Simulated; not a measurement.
BaTe (rock salt, space group No. 225) is relaxed with DFT-PBE with PAW potentials. What lattice parameters of the conventional cell result?

a = 7.065 Å.

Is it a metal or does it have a gap at this level?

A gap of 1.66 eV, indirect.

Measured, for comparison: gap (eV) 3.08 [optical gap; below room temperature; 113 K; as given in M J Lucero, T M Henderson, G E Scuseria, Journal of Physics Condensed Matter (2012), arXiv:1111.4515] against 1.66; a (Å) 7.007 [room temperature; as given in M J Lucero, T M Henderson, G E Scuseria, Journal of Physics Condensed Matter (2012), arXiv:1111.4515] against 7.065. The calculation is for a static lattice.

Space group Fm-3m (rock salt). Symmetry was held in the PBE relaxation; of distortions, only those at the zone centre were tested. Spin–orbit coupling is left out.

Potentials: the later of the program's two PAW sets.
